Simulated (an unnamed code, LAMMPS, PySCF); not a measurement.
Bulk modulus of rock-salt MgO: levels of theory against measurement

Reference value: 170 GPa (measured, 0 K value with the zero-point phonon effect removed; as tabulated in Mejia-Rodriguez and Trickey (2018), arXiv:1807.09216).

```json
[
 {"level (code)": "ionic model pedone2006 (rigid ions, LAMMPS)", "value (GPa)": "168", "cell (Å³/atom)": "9.53"},
 {"level (code)": "LDA (unnamed code)", "value (GPa)": "172", "cell (Å³/atom)": "9.00"},
 {"level (code)": "PBE (unnamed code)", "value (GPa)": "(withheld)", "cell (Å³/atom)": "9.62"},
 {"level (code)": "r²SCAN0 (unnamed code)", "value (GPa)": "177", "cell (Å³/atom)": "9.10"},
 {"level (code)": "MP2 (PySCF)", "value (GPa)": "151 ± 5", "cell (Å³/atom)": "9.60"}
]
```

Task: Fill in the missing entries.

Result: 
- PBE (unnamed code), value (GPa): 149

Errors against the reference: ionic model pedone2006 -1.2 %, LDA +1.2 %, PBE -12.4 %, r²SCAN0 +4.1 %, MP2 -11.2 %.

Once the reference is moved by up to 1.9 % (a margin picked here for doubts on the reference and the settings) and values within 1.7 % count as equal, the nearest can be ionic model pedone2006 (-1.2 %), LDA (+1.2 %) or r²SCAN0 (+4.1 %). By the same margin the farthest can be PBE (-12.4 %) or MP2 (-11.2 %). Within 15 %: ionic model pedone2006, LDA, PBE, r²SCAN0, MP2.

A ± on a computed value is a rough bar: the spread of its extrapolation, a floor set from checks against published values, or a statistical error. Each level is taken at its own relaxed cell. K meshes differ between the levels. The unnamed code's density-functional and Hartree–Fock values are scalar-relativistic unless marked +SOC, with PAW data made under PBE.

Empirical potentials (ionic model pedone2006) are fitted to chosen data: where that held the value shown, agreement is built in, and what lay outside the fit can be far off.

Differences are worked out from the printed values.
